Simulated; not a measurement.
**Si₂H₄ (triplet): inputs that go wrong at a displaced geometry (v1)**

3 inputs are run for Si₂H₄ (triplet) as typed; the log has to tell whether the result can be used and what must change.

Program: an electronic-structure code, Gaussian basis. Level of theory: the settings change from run to run. These are calculated values, not measurements.

26 further runs of the same task are left out: 10 that didn't finish, 16 set aside as unsound or not needed.

**1. The system**

The geometry is a PBE0/def2-TZVP stationary point (not a proven minimum) with its atoms shifted at random (size 0.040 Å).

6 atoms, charge 0, spin multiplicity 3.

Atoms are counted from 1 here; the program's logs count them from 0.

Bond lengths: Si1–Si2 2.327 Å, Si1–H3 1.490 Å, Si1–H4 1.460 Å, Si1–H5 1.548 Å, Si2–H6 1.509 Å. Angles: Si2–Si1–H3 109.0°, Si2–Si1–H4 106.7°, Si2–Si1–H5 107.5°, H3–Si1–H4 110.4°, H3–Si1–H5 115.1°, H4–Si1–H5 107.8°, Si1–Si2–H6 123.7°.

**2. Attempt 1**

File in.yaml:

```yaml
crystal:
  periodic: [false, false, false]
  atoms:
    - {symbol: Si, position_ang: [0.002747, -0.034812, 1.115340]}
    - {symbol: Si, position_ang: [0.001914, 0.079059, -1.209046]}
    - {symbol: H, position_ang: [1.258943, -0.696725, 1.568507]}
    - {symbol: H, position_ang: [-0.052899, 1.340397, 1.601931]}
    - {symbol: H, position_ang: [-1.304349, -0.743360, 1.546820]}
    - {symbol: H, position_ang: [-0.031573, -1.133215, -2.106224]}
basis:
  gaussian: {orbitals: def2-SVP}
magnetization: {spin_polarized: false, initial_magnetization: 2}
correlation: {active_space: {window: {electrons: 4, orbitals: 4}, states: [{multiplicity: 3, weights: [1, 1]}], root: 2}}
scf: {lower_state_search: full}
```

Started as:

```bash
dft run in.yaml --threads 1 --pin off --events-out ev --progress --plain --max-ram 2393MiB
```

Standard output:

```text
Error: the active space averages no state 2, counted from zero
```

Wall time 0.03 s (1 thread of Arm Neoverse V1, shared host).

**Diagnosis.** The run was refused. The root asked for lies beyond the states averaged. To mend it, average more states or name a lower root.

**3. Attempt 2**

File in.yaml:

```yaml
crystal:
  periodic: [false, false, false]
  atoms:
    - {symbol: Si, position_ang: [0.002747, -0.034812, 1.115340]}
    - {symbol: Si, position_ang: [0.001914, 0.079059, -1.209046]}
    - {symbol: H, position_ang: [1.258943, -0.696725, 1.568507]}
    - {symbol: H, position_ang: [-0.052899, 1.340397, 1.601931]}
    - {symbol: H, position_ang: [-1.304349, -0.743360, 1.546820]}
    - {symbol: H, position_ang: [-0.031573, -1.133215, -2.106224]}
basis:
  gaussian: {orbitals: "6-31G*"}
magnetization: {spin_polarized: false, initial_magnetization: 2}
correlation: {method: fic_mrcisd_q, electrons: outside_noble_gas, active_space: {window: {electrons: 4, orbitals: 4}, states: [{multiplicity: 4, weights: [1, 1, 1, 1, 1, 1, 1, 1, 1, 1, 1, 1, 1, 1, 1, 1, 1, 1, 1, 1, 1, 1, 1, 1, 1, 1, 1, 1, 1, 1]}]}}
```

Launched as before.

Standard output:

```text
Functional definition: HF
  name "HF"
  cite "Fock, Z. Phys. 61, 126 (1930) doi:10.1007/BF01340294"
  parent pbe
  exchange = exact_x
  correlation = 0
863 factors; integrals over basis functions are off by at most 1.9e-7 eV
mean field evaluation 1: about -15783.5048 eV, gradient 1.1e1 eV
mean field evaluation 2: about -15783.5424 eV, gradient 1.1e1 eV
mean field evaluation 4: about -15784.7210 eV, gradient 7.2e-1 eV
mean field evaluation 8: about -15784.7302 eV, gradient 2.4e-1 eV
mean field -15784.73125310 eV, -580.0781742763 hartree, gradient 1.5e-6 eV, S^2 2.000000; 0 other end points of the search recorded, 0 dependent functions left out
reference -15784.73125310 eV, -580.0781742763 hartree; 17, 15 occupied and 29, 31 virtual orbitals, 863 factors
Error: 4 electrons in 4 orbitals have no state of multiplicity 4
```

Wall time 0.51 s (1 thread of Arm Neoverse V1, shared host).

Diagnosis: The run stopped with an error. The list of states asked for (weights, spin or count) can't be met. Cure: mend what the message names.

**4. Attempt 3**

File in.yaml:

```yaml
crystal:
  periodic: [false, false, false]
  atoms:
    - {symbol: Si, position_ang: [0.002747, -0.034812, 1.115340]}
    - {symbol: Si, position_ang: [0.001914, 0.079059, -1.209046]}
    - {symbol: H, position_ang: [1.258943, -0.696725, 1.568507]}
    - {symbol: H, position_ang: [-0.052899, 1.340397, 1.601931]}
    - {symbol: H, position_ang: [-1.304349, -0.743360, 1.546820]}
    - {symbol: H, position_ang: [-0.031573, -1.133215, -2.106224]}
basis:
  gaussian: {orbitals: cc-pVDZ}
magnetization: {spin_polarized: false, initial_magnetization: 2}
correlation: {method: sc_nevpt2, electrons: outside_noble_gas, active_space: {window: {electrons: 4, orbitals: 4}, states: [{multiplicity: 3, weights: [1, 1]}], root: 2}}
scf: {lower_state_search: off}
```

Launched as before.

Standard output:

```text
Error: the active space averages no state 2, counted from zero
```

Wall time 0.03 s (1 thread of Arm Neoverse V1, shared host).

What is wrong: The run was refused. The root asked for lies beyond the states averaged. Cure: average more states or name a lower root.

**5. How the runs ended**

```
attempt                 level                ended                                                               cause    time
      1  CASSCF(4,4)/def2-SVP              refused                  the root asked for lies beyond the states averaged  0.03 s
      2  MRCISD+Q(4,4)/6-31G*  stopped by an error  the list of states asked for (weights, spin or count) can't be met  0.51 s
      3   NEVPT2(4,4)/cc-pVDZ              refused                  the root asked for lies beyond the states averaged  0.03 s
```

2 refused, 1 stopped by an error.
